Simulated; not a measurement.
**AlNH₂ (triplet): PBE, BLYP, r2SCAN, PBE0, B3LYP, wB97M-V, B2PLYP over vertical spin and charge gaps, cc-pVDZ**

How well do these functionals follow the top wave-function level for AlNH₂ (triplet) over vertical spin and charge gaps?

The runs use an electronic-structure code, Gaussian basis; cc-pVDZ, all electrons in the functionals, frozen cores in the correlation of double hybrids and RPA.

To be run: PBE, BLYP, r2SCAN, PBE0, B3LYP, wB97M-V, B2PLYP, at charge 0, triplet; charge 0, singlet; charge 0, quintet; charge 1, doublet; charge 1, quartet (not every functional at every point).

15 further runs of the same task are left out: 12 for a known fault of the program, 3 set aside as unsound or not needed.

## (1) The geometry

The geometry is a PBE0/def2-TZVP stationary point (not a proven minimum).

4 atoms, charge 0, spin multiplicity 3.

Atoms are counted from 1 here; the program's logs count them from 0.

Bond lengths: Al1–N2 1.771 Å, N2–H3 1.007 Å, N2–H4 1.007 Å. Angles: Al1–N2–H3 124.1°, Al1–N2–H4 124.1°, H3–N2–H4 111.7°.

Coordinates:

```
Al    0.0000    0.0000    0.6865
N     0.0000    0.0000   -1.0849
H     0.0000    0.8334   -1.6498
H     0.0000   -0.8334   -1.6498
```

No dispersion term is added; wB97M-V holds VV10 nonlocal correlation. B3LYP takes the VWN-RPA correlation.

The geometry shown and the zero of energy belong to the point charge 0, triplet. The yardstick, RCCSDTQ, and other wave-function levels (R restricted, U unrestricted, valence and pair active spaces) come from earlier runs.

## (2) PBE, charge 0, triplet

in.yaml reads:

```yaml
crystal:
  periodic: [false, false, false]
  atoms:
    - {symbol: Al, position_ang: [0.000000, 0.000000, 0.686473]}
    - {symbol: N, position_ang: [0.000000, 0.000000, -1.084932]}
    - {symbol: H, position_ang: [0.000000, 0.833405, -1.649784]}
    - {symbol: H, position_ang: [0.000000, -0.833405, -1.649784]}
basis:
  gaussian: {orbitals: cc-pVDZ}
magnetization: {spin_polarized: true, initial_magnetization: 2}
hamiltonian: {xc: {name: PBE}}
output: {orbitals: {seedname: orbitals}}
```

On the command line:

```
$ dft run in.yaml --threads 1 --pin off --events-out ev --progress --plain --max-ram 4096MiB --backend cpu
```

What it wrote (excerpt; [...] marks lines left out):

```text
Functional definition: PBE
  name "PBE"
  cite "Perdew, Burke & Ernzerhof, Phys. Rev. Lett. 77, 3865 (1996) doi:10.1103/PhysRevLett.77.3865"
  parent pbe
[...]
404 factors; integrals over basis functions are off by at most 1.4e-3 eV
[...]
mean field -8111.55661484 eV, -298.0942073849 hartree, gradient 7.6e-6 eV, S^2 2.005444; 10 other end points of the search recorded, 0 dependent functions left out
reference -8111.55664672 eV, -298.0942085565 hartree; 12, 10 occupied and 30, 32 virtual orbitals, 404 factors
Total energy: -8111.55664672 eV, -298.0942085565 hartree
```

Run time: 2.6 s. Hardware: 1 thread of AMD EPYC 7R13, shared host.

From the report: ⟨S²⟩ of the determinant 2.005 (pure triplet: 2.00).

## (3) PBE, charge 0, singlet

Edit in.yaml of step 2 so:

```diff
@@ -9,3 +9,2 @@
   gaussian: {orbitals: cc-pVDZ}
-magnetization: {spin_polarized: true, initial_magnetization: 2}
 hamiltonian: {xc: {name: PBE}}
```

Same command.

What it wrote (excerpt; [...] marks lines left out):

```text
Functional definition: PBE
  name "PBE"
  cite "Perdew, Burke & Ernzerhof, Phys. Rev. Lett. 77, 3865 (1996) doi:10.1103/PhysRevLett.77.3865"
  parent pbe
[...]
404 factors; integrals over basis functions are off by at most 1.4e-3 eV
[...]
mean field -8113.92390816 eV, -298.1812038097 hartree, gradient 6.1e-6 eV, S^2 0.000000; 0 other end points of the search recorded, 0 dependent functions left out
reference -8113.92393814 eV, -298.1812049115 hartree; 11, 11 occupied and 31, 31 virtual orbitals, 404 factors
Total energy: -8113.92393814 eV, -298.1812049115 hartree
```

Run time: 0.45 s. Hardware: 1 thread of AMD EPYC 7R13, shared host.

From charge 0, triplet: -54.6 kcal/mol.

## (4) PBE, charge 0, quintet

Edit in.yaml of step 3 so:

```diff
@@ -9,2 +9,3 @@
   gaussian: {orbitals: cc-pVDZ}
+magnetization: {spin_polarized: true, initial_magnetization: 4}
 hamiltonian: {xc: {name: PBE}}
```

Same command.

What it wrote (excerpt; [...] marks lines left out):

```text
Functional definition: PBE
  name "PBE"
  cite "Perdew, Burke & Ernzerhof, Phys. Rev. Lett. 77, 3865 (1996) doi:10.1103/PhysRevLett.77.3865"
  parent pbe
[...]
404 factors; integrals over basis functions are off by at most 1.4e-3 eV
[...]
mean field -8106.88264284 eV, -297.9224420819 hartree, gradient 3.2e-5 eV, S^2 6.002208; 6 other end points of the search recorded, 0 dependent functions left out
reference -8106.88267722 eV, -297.9224433455 hartree; 13, 9 occupied and 29, 33 virtual orbitals, 404 factors
Total energy: -8106.88267722 eV, -297.9224433455 hartree
```

Run time: 1.9 s. Hardware: 1 thread of AMD EPYC 7R13, shared host.

From the report: ⟨S²⟩ of the determinant 6.002 (pure quintet: 6.00).

From charge 0, triplet: +107.8 kcal/mol.

## (5) PBE, charge 1, doublet

Edit in.yaml of step 4 so:

```diff
@@ -9,3 +9,4 @@
   gaussian: {orbitals: cc-pVDZ}
-magnetization: {spin_polarized: true, initial_magnetization: 4}
+total_charge: 1
+magnetization: {spin_polarized: true, initial_magnetization: 1}
 hamiltonian: {xc: {name: PBE}}
```

The command is unchanged.

What it wrote (excerpt; [...] marks lines left out):

```text
Functional definition: PBE
  name "PBE"
  cite "Perdew, Burke & Ernzerhof, Phys. Rev. Lett. 77, 3865 (1996) doi:10.1103/PhysRevLett.77.3865"
  parent pbe
[...]
404 factors; integrals over basis functions are off by at most 1.4e-3 eV
[...]
mean field -8105.66314024 eV, -297.8776261881 hartree, gradient 3.7e-5 eV, S^2 0.753479; 4 other end points of the search recorded, 0 dependent functions left out
reference -8105.66317276 eV, -297.8776273830 hartree; 11, 10 occupied and 31, 32 virtual orbitals, 404 factors
Total energy: -8105.66317276 eV, -297.8776273830 hartree
```

It took 1.3 s on 1 thread of AMD EPYC 7R13, shared host.

From the report: ⟨S²⟩ of the determinant 0.753 (pure doublet: 0.75).

From charge 0, triplet: +135.9 kcal/mol.

## (6) PBE, charge 1, quartet

Edit in.yaml of step 5 so:

```diff
@@ -10,3 +10,3 @@
 total_charge: 1
-magnetization: {spin_polarized: true, initial_magnetization: 1}
+magnetization: {spin_polarized: true, initial_magnetization: 3}
 hamiltonian: {xc: {name: PBE}}
```

Same command.

What it wrote (excerpt; [...] marks lines left out):

```text
Functional definition: PBE
  name "PBE"
  cite "Perdew, Burke & Ernzerhof, Phys. Rev. Lett. 77, 3865 (1996) doi:10.1103/PhysRevLett.77.3865"
  parent pbe
[...]
404 factors; integrals over basis functions are off by at most 1.4e-3 eV
[...]
mean field -8101.52390320 eV, -297.7255120326 hartree, gradient 1.1e-5 eV, S^2 3.752013; 4 other end points of the search recorded, 0 dependent functions left out
reference -8101.52393993 eV, -297.7255133824 hartree; 12, 9 occupied and 30, 33 virtual orbitals, 404 factors
Total energy: -8101.52393993 eV, -297.7255133824 hartree
```

Wall time 1.4 s (1 thread of AMD EPYC 7R13, shared host).

From the report: ⟨S²⟩ of the determinant 3.752 (pure quartet: 3.75).

From charge 0, triplet: +231.4 kcal/mol.

## (7) BLYP, charge 0, triplet

Edit in.yaml of step 6 so:

```diff
@@ -9,5 +9,3 @@
   gaussian: {orbitals: cc-pVDZ}
-total_charge: 1
-magnetization: {spin_polarized: true, initial_magnetization: 3}
-hamiltonian: {xc: {name: PBE}}
-output: {orbitals: {seedname: orbitals}}
+magnetization: {spin_polarized: true, initial_magnetization: 2}
+hamiltonian: {xc: {name: BLYP}}
```

The command is unchanged.

What it wrote (excerpt; [...] marks lines left out):

```text
Functional definition: BLYP
  name "BLYP"
  cite "Becke, Phys. Rev. A 38, 3098 (1988) doi:10.1103/PhysRevA.38.3098"
  cite "Lee, Yang & Parr, Phys. Rev. B 37, 785 (1988) doi:10.1103/PhysRevB.37.785"
[...]
404 factors; integrals over basis functions are off by at most 1.4e-3 eV
[...]
mean field -8116.55590308 eV, -298.2779278389 hartree, gradient 1.4e-5 eV, S^2 2.002534; 10 other end points of the search recorded, 0 dependent functions left out
reference -8116.55614783 eV, -298.2779368333 hartree; 12, 10 occupied and 30, 32 virtual orbitals, 404 factors
Total energy: -8116.55614783 eV, -298.2779368333 hartree
```

Run time: 2.4 s. Hardware: 1 thread of AMD EPYC 7R13, shared host.

From the report: ⟨S²⟩ of the determinant 2.003 (pure triplet: 2.00).

## (8) BLYP, charge 1, quartet

Edit in.yaml of step 7 so:

```diff
@@ -9,3 +9,4 @@
   gaussian: {orbitals: cc-pVDZ}
-magnetization: {spin_polarized: true, initial_magnetization: 2}
+total_charge: 1
+magnetization: {spin_polarized: true, initial_magnetization: 3}
 hamiltonian: {xc: {name: BLYP}}
```

The command is unchanged.

What it wrote (excerpt; [...] marks lines left out):

```text
Functional definition: BLYP
  name "BLYP"
  cite "Becke, Phys. Rev. A 38, 3098 (1988) doi:10.1103/PhysRevA.38.3098"
  cite "Lee, Yang & Parr, Phys. Rev. B 37, 785 (1988) doi:10.1103/PhysRevB.37.785"
[...]
404 factors; integrals over basis functions are off by at most 1.4e-3 eV
[...]
mean field -8106.66301316 eV, -297.9143708401 hartree, gradient 1.1e-5 eV, S^2 3.752008; 4 other end points of the search recorded, 0 dependent functions left out
reference -8106.66326462 eV, -297.9143800810 hartree; 12, 9 occupied and 30, 33 virtual orbitals, 404 factors
Total energy: -8106.66326462 eV, -297.9143800810 hartree
```

It took 1.3 s on 1 thread of AMD EPYC 7R13, shared host.

From the report: ⟨S²⟩ of the determinant 3.752 (pure quartet: 3.75).

From charge 0, triplet: +228.1 kcal/mol.

## (9) r2SCAN, charge 0, triplet

Edit in.yaml of step 8 so:

```diff
@@ -9,4 +9,4 @@
   gaussian: {orbitals: cc-pVDZ}
-total_charge: 1
-magnetization: {spin_polarized: true, initial_magnetization: 3}
-hamiltonian: {xc: {name: BLYP}}
+magnetization: {spin_polarized: true, initial_magnetization: 2}
+hamiltonian: {xc: {name: r2SCAN}}
+output: {forces: true}
```

Launched as before.

What it wrote:

```text
Functional definition: r2SCAN
  name "r2SCAN"
  cite "Furness, Kaplan, Ning, Perdew & Sun, J. Phys. Chem. Lett. 11, 8208 (2020) doi:10.1021/acs.jpclett.0c02405"
  cite "Furness, Kaplan, Ning, Perdew & Sun, J. Phys. Chem. Lett. 11, 9248 (2020) doi:10.1021/acs.jpclett.0c03077"
  parent r2scan
  parameter k0 = 0.174
  parameter k1 = 0.065
  parameter a1 = 4.9479
  exchange = r2scan_x(k0 = k0, k1 = k1, a1 = a1)
  correlation = r2scan_c
404 factors; integrals over basis functions are off by at most 1.4e-3 eV
mean field evaluation 1: about -8107.6339 eV, gradient 4.3e1 eV
mean field evaluation 2: about -8058.3004 eV, gradient 8.6e1 eV
mean field evaluation 4: about -8115.5793 eV, gradient 3.4e0 eV
mean field evaluation 8: about -8115.6773 eV, gradient 4.3e-2 eV
mean field evaluation 16: about -8115.6774 eV, gradient 3.2e-5 eV
mean field evaluation 32: about -8115.6774 eV, gradient 3.2e-5 eV
mean field -8115.67735192 eV, -298.2456416792 hartree, gradient 3.2e-5 eV, S^2 2.006291; 5 other end points of the search recorded, 0 dependent functions left out
the calculation of the forces begins
reference -8115.67736475 eV, -298.2456421510 hartree; 12, 10 occupied and 30, 32 virtual orbitals, 404 factors
Total energy: -8115.67736475 eV, -298.2456421510 hartree
Atom 0 at     0.000000     0.000000     0.686473 Å, force     0.000000    -0.000000     0.624356 eV/Å
Atom 1 at     0.000000     0.000000    -1.084932 Å, force     0.000000     0.000000     0.014761 eV/Å
Atom 2 at     0.000000     0.833405    -1.649784 Å, force     0.000000     0.323447    -0.319559 eV/Å
Atom 3 at     0.000000    -0.833405    -1.649784 Å, force    -0.000000    -0.323447    -0.319559 eV/Å
Dipole moment:     0.000000     0.000000    -0.193473 e Å
```

Wall time 2.8 s (1 thread of AMD EPYC 7R13, shared host).

From the report: ⟨S²⟩ of the determinant 2.006 (pure triplet: 2.00).

## (10) r2SCAN, charge 0, singlet

Edit in.yaml of step 9 so:

```diff
@@ -9,4 +9,2 @@
   gaussian: {orbitals: cc-pVDZ}
-magnetization: {spin_polarized: true, initial_magnetization: 2}
 hamiltonian: {xc: {name: r2SCAN}}
-output: {forces: true}
```

Launched as before.

What it wrote (excerpt; [...] marks lines left out):

```text
Functional definition: r2SCAN
  name "r2SCAN"
  cite "Furness, Kaplan, Ning, Perdew & Sun, J. Phys. Chem. Lett. 11, 8208 (2020) doi:10.1021/acs.jpclett.0c02405"
  cite "Furness, Kaplan, Ning, Perdew & Sun, J. Phys. Chem. Lett. 11, 9248 (2020) doi:10.1021/acs.jpclett.0c03077"
  parent r2scan
[...]
404 factors; integrals over basis functions are off by at most 1.4e-3 eV
[...]
mean field -8117.83335752 eV, -298.3248734236 hartree, gradient 2.3e-5 eV, S^2 0.000000; 0 other end points of the search recorded, 0 dependent functions left out
reference -8117.83336603 eV, -298.3248737365 hartree; 11, 11 occupied and 31, 31 virtual orbitals, 404 factors
Total energy: -8117.83336603 eV, -298.3248737365 hartree
```

Wall time 0.81 s (1 thread of AMD EPYC 7R13, shared host).

From charge 0, triplet: -49.7 kcal/mol.

## (11) r2SCAN, charge 0, quintet

Edit in.yaml of step 10 so:

```diff
@@ -9,2 +9,3 @@
   gaussian: {orbitals: cc-pVDZ}
+magnetization: {spin_polarized: true, initial_magnetization: 4}
 hamiltonian: {xc: {name: r2SCAN}}
```

Same command.

What it wrote (excerpt; [...] marks lines left out):

```text
Functional definition: r2SCAN
  name "r2SCAN"
  cite "Furness, Kaplan, Ning, Perdew & Sun, J. Phys. Chem. Lett. 11, 8208 (2020) doi:10.1021/acs.jpclett.0c02405"
  cite "Furness, Kaplan, Ning, Perdew & Sun, J. Phys. Chem. Lett. 11, 9248 (2020) doi:10.1021/acs.jpclett.0c03077"
  parent r2scan
[...]
404 factors; integrals over basis functions are off by at most 1.4e-3 eV
[...]
mean field -8111.29870957 eV, -298.0847295409 hartree, gradient 9.1e-6 eV, S^2 6.004202; 0 other end points of the search recorded, 0 dependent functions left out
reference -8111.29872208 eV, -298.0847300009 hartree; 13, 9 occupied and 29, 33 virtual orbitals, 404 factors
Total energy: -8111.29872208 eV, -298.0847300009 hartree
```

Wall time 1.5 s (1 thread of AMD EPYC 7R13, shared host).

From the report: ⟨S²⟩ of the determinant 6.004 (pure quintet: 6.00).

From charge 0, triplet: +101.0 kcal/mol.

## (12) r2SCAN, charge 1, doublet

Edit in.yaml of step 11 so:

```diff
@@ -9,3 +9,4 @@
   gaussian: {orbitals: cc-pVDZ}
-magnetization: {spin_polarized: true, initial_magnetization: 4}
+total_charge: 1
+magnetization: {spin_polarized: true, initial_magnetization: 1}
 hamiltonian: {xc: {name: r2SCAN}}
```

The command is unchanged.

What it wrote (excerpt; [...] marks lines left out):

```text
Functional definition: r2SCAN
  name "r2SCAN"
  cite "Furness, Kaplan, Ning, Perdew & Sun, J. Phys. Chem. Lett. 11, 8208 (2020) doi:10.1021/acs.jpclett.0c02405"
  cite "Furness, Kaplan, Ning, Perdew & Sun, J. Phys. Chem. Lett. 11, 9248 (2020) doi:10.1021/acs.jpclett.0c03077"
  parent r2scan
[...]
404 factors; integrals over basis functions are off by at most 1.4e-3 eV
[...]
mean field -8109.69432159 eV, -298.0257693703 hartree, gradient 4.4e-5 eV, S^2 0.755892; 5 other end points of the search recorded, 0 dependent functions left out
reference -8109.69433513 eV, -298.0257698679 hartree; 11, 10 occupied and 31, 32 virtual orbitals, 404 factors
Total energy: -8109.69433513 eV, -298.0257698679 hartree
```

Run time: 2.7 s. Hardware: 1 thread of AMD EPYC 7R13, shared host.

From the report: ⟨S²⟩ of the determinant 0.756 (pure doublet: 0.75).

From charge 0, triplet: +138.0 kcal/mol.

## (13) r2SCAN, charge 1, quartet

Edit in.yaml of step 12 so:

```diff
@@ -10,3 +10,4 @@
 total_charge: 1
-magnetization: {spin_polarized: true, initial_magnetization: 1}
+magnetization: {spin_polarized: true, initial_magnetization: 3}
 hamiltonian: {xc: {name: r2SCAN}}
+output: {forces: true}
```

Launched as before.

What it wrote:

```text
Functional definition: r2SCAN
  name "r2SCAN"
  cite "Furness, Kaplan, Ning, Perdew & Sun, J. Phys. Chem. Lett. 11, 8208 (2020) doi:10.1021/acs.jpclett.0c02405"
  cite "Furness, Kaplan, Ning, Perdew & Sun, J. Phys. Chem. Lett. 11, 9248 (2020) doi:10.1021/acs.jpclett.0c03077"
  parent r2scan
  parameter k0 = 0.174
  parameter k1 = 0.065
  parameter a1 = 4.9479
  exchange = r2scan_x(k0 = k0, k1 = k1, a1 = a1)
  correlation = r2scan_c
404 factors; integrals over basis functions are off by at most 1.4e-3 eV
mean field evaluation 1: about -8095.6396 eV, gradient 4.6e1 eV
mean field evaluation 2: about -8072.8457 eV, gradient 7.3e1 eV
mean field evaluation 4: about -8105.8402 eV, gradient 7.7e-1 eV
mean field evaluation 8: about -8105.8442 eV, gradient 1.6e-2 eV
mean field evaluation 16: about -8105.8442 eV, gradient 7.9e-6 eV
mean field evaluation 32: about -8105.8115 eV, gradient 4.9e-1 eV
mean field -8105.84419708 eV, -297.8842799042 hartree, gradient 7.9e-6 eV, S^2 3.753821; 4 other end points of the search recorded, 0 dependent functions left out
the calculation of the forces begins
reference -8105.84421067 eV, -297.8842804036 hartree; 12, 9 occupied and 30, 33 virtual orbitals, 404 factors
Total energy: -8105.84421067 eV, -297.8842804036 hartree
Atom 0 at     0.000000     0.000000     0.686473 Å, force     0.000000    -0.000000     4.679092 eV/Å
Atom 1 at     0.000000     0.000000    -1.084932 Å, force    -0.000000     0.000000    -2.648550 eV/Å
Atom 2 at     0.000000     0.833405    -1.649784 Å, force     0.000000     0.953589    -1.015271 eV/Å
Atom 3 at     0.000000    -0.833405    -1.649784 Å, force    -0.000000    -0.953589    -1.015271 eV/Å
Dipole moment:     0.000000     0.000000    -0.499286 e Å
```

It took 2.8 s on 1 thread of AMD EPYC 7R13, shared host.

From the report: ⟨S²⟩ of the determinant 3.754 (pure quartet: 3.75).

From charge 0, triplet: +226.8 kcal/mol.

## (14) PBE0, charge 0, triplet

Edit in.yaml of step 13 so:

```diff
@@ -9,5 +9,4 @@
   gaussian: {orbitals: cc-pVDZ}
-total_charge: 1
-magnetization: {spin_polarized: true, initial_magnetization: 3}
-hamiltonian: {xc: {name: r2SCAN}}
-output: {forces: true}
+magnetization: {spin_polarized: true, initial_magnetization: 2}
+hamiltonian: {xc: {name: PBE0}}
+output: {forces: true, orbitals: {seedname: orbitals}}
```

The command is unchanged.

What it wrote:

```text
Functional definition: PBE0
  name "PBE0"
  cite "Adamo & Barone, J. Chem. Phys. 110, 6158 (1999) doi:10.1063/1.478522"
  cite "Perdew, Burke & Ernzerhof, Phys. Rev. Lett. 77, 3865 (1996) doi:10.1103/PhysRevLett.77.3865"
  parent pbe
  parameter a = 0.25
  parameter kappa = 0.804
  parameter beta = 0.06672455060314922
  exchange = (1 - a)*pbe_x(kappa = kappa, mu = beta*pi^2/3) + a*exact_x
  correlation = pbe_c(beta = beta)
404 factors; integrals over basis functions are off by at most 1.4e-3 eV
mean field evaluation 1: about -8105.8115 eV, gradient 3.9e1 eV
mean field evaluation 2: about -8073.0108 eV, gradient 7.4e1 eV
mean field evaluation 4: about -8112.2353 eV, gradient 1.6e0 eV
mean field evaluation 8: about -8112.3339 eV, gradient 7.0e-2 eV
mean field evaluation 16: about -8112.3340 eV, gradient 8.0e-5 eV
mean field -8112.33398337 eV, -298.1227751512 hartree, gradient 1.6e-5 eV, S^2 2.004375; 1 other end points of the search recorded, 0 dependent functions left out
the calculation of the forces begins
reference -8112.33400729 eV, -298.1227760304 hartree; 12, 10 occupied and 30, 32 virtual orbitals, 404 factors
Total energy: -8112.33400729 eV, -298.1227760304 hartree
Atom 0 at     0.000000     0.000000     0.686473 Å, force    -0.000000     0.000000     0.544890 eV/Å
Atom 1 at     0.000000     0.000000    -1.084932 Å, force     0.000000    -0.000000    -0.081350 eV/Å
Atom 2 at     0.000000     0.833405    -1.649784 Å, force    -0.000000     0.287799    -0.231770 eV/Å
Atom 3 at     0.000000    -0.833405    -1.649784 Å, force    -0.000000    -0.287799    -0.231770 eV/Å
Dipole moment:     0.000000     0.000000    -0.188698 e Å
```

It took 1.3 s on 1 thread of AMD EPYC 7R13, shared host.

From the report: ⟨S²⟩ of the determinant 2.004 (pure triplet: 2.00).

## (15) PBE0, charge 0, singlet

Edit in.yaml of step 14 so:

```diff
@@ -9,4 +9,3 @@
   gaussian: {orbitals: cc-pVDZ}
-magnetization: {spin_polarized: true, initial_magnetization: 2}
 hamiltonian: {xc: {name: PBE0}}
-output: {forces: true, orbitals: {seedname: orbitals}}
+output: {orbitals: {seedname: orbitals}}
```

Same command.

What it wrote (excerpt; [...] marks lines left out):

```text
Functional definition: PBE0
  name "PBE0"
  cite "Adamo & Barone, J. Chem. Phys. 110, 6158 (1999) doi:10.1063/1.478522"
  cite "Perdew, Burke & Ernzerhof, Phys. Rev. Lett. 77, 3865 (1996) doi:10.1103/PhysRevLett.77.3865"
  parent pbe
[...]
404 factors; integrals over basis functions are off by at most 1.4e-3 eV
[...]
mean field -8114.65698939 eV, -298.2081440479 hartree, gradient 1.5e-5 eV, S^2 0.000000; 0 other end points of the search recorded, 0 dependent functions left out
reference -8114.65701167 eV, -298.2081448668 hartree; 11, 11 occupied and 31, 31 virtual orbitals, 404 factors
Total energy: -8114.65701167 eV, -298.2081448668 hartree
```

It took 0.45 s on 1 thread of AMD EPYC 7R13, shared host.

From charge 0, triplet: -53.6 kcal/mol.

## (16) PBE0, charge 0, quintet

Edit in.yaml of step 15 so:

```diff
@@ -9,2 +9,3 @@
   gaussian: {orbitals: cc-pVDZ}
+magnetization: {spin_polarized: true, initial_magnetization: 4}
 hamiltonian: {xc: {name: PBE0}}
```

Launched as before.

What it wrote (excerpt; [...] marks lines left out):

```text
Functional definition: PBE0
  name "PBE0"
  cite "Adamo & Barone, J. Chem. Phys. 110, 6158 (1999) doi:10.1063/1.478522"
  cite "Perdew, Burke & Ernzerhof, Phys. Rev. Lett. 77, 3865 (1996) doi:10.1103/PhysRevLett.77.3865"
  parent pbe
[...]
404 factors; integrals over basis functions are off by at most 1.4e-3 eV
[...]
mean field -8107.87867766 eV, -297.9590456865 hartree, gradient 2.4e-5 eV, S^2 6.002913; 0 other end points of the search recorded, 0 dependent functions left out
reference -8107.87870336 eV, -297.9590466309 hartree; 13, 9 occupied and 29, 33 virtual orbitals, 404 factors
Total energy: -8107.87870336 eV, -297.9590466309 hartree
```

Run time: 0.9 s. Hardware: 1 thread of AMD EPYC 7R13, shared host.

From the report: ⟨S²⟩ of the determinant 6.003 (pure quintet: 6.00).

From charge 0, triplet: +102.7 kcal/mol.

(Continued in part 2 of 3.)
